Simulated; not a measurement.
With HSE06 (plane waves, PAW), LaAlO$_{3}$ in the cubic perovskite structure (Pm-3m) relaxes to a = 3.776 Å. La has 12 nearest neighbours from 2.67 Å (cuboctahedral); Al has 6 nearest neighbours from 1.89 Å (octahedral).

It is gapped at this level: 4.88 eV (indirect). The valence maximum lies at R and the conduction minimum at Γ. Gap from HSE06 with spin–orbit coupling: 4.87 eV (at the special points and the edges found without it).

The bulk modulus is 2130 kbar. Bader charges are La +2.21, Al +2.59, O -1.60 e.

Measured, for comparison: a (Å) 3.810 [high temperature; as given in Fedwa El-Mellouhi, Edward N. Brothers, Melissa J. Lucero et al., Physical Review B (2013), arXiv:1211.6371] against 3.776. The calculation is for a static lattice.

This is a known high-temperature phase of the composition, computed here at zero pressure and temperature. Symmetry was held in the HSE06 relaxation; whether a distortion lowers the energy is not shown. The hybrid was solved on a coarse mesh, the path and, where they were found, the r²SCAN edge points; its band edges are the extreme levels among these. Scalar-relativistic: spin–orbit coupling is off unless named, which matters more the heavier the elements.

Potentials: the earlier of the program's two PAW sets. The files were generated under PBE; for other functionals the program regenerates the frozen cores, and for LDA and PBEsol the local potential too.
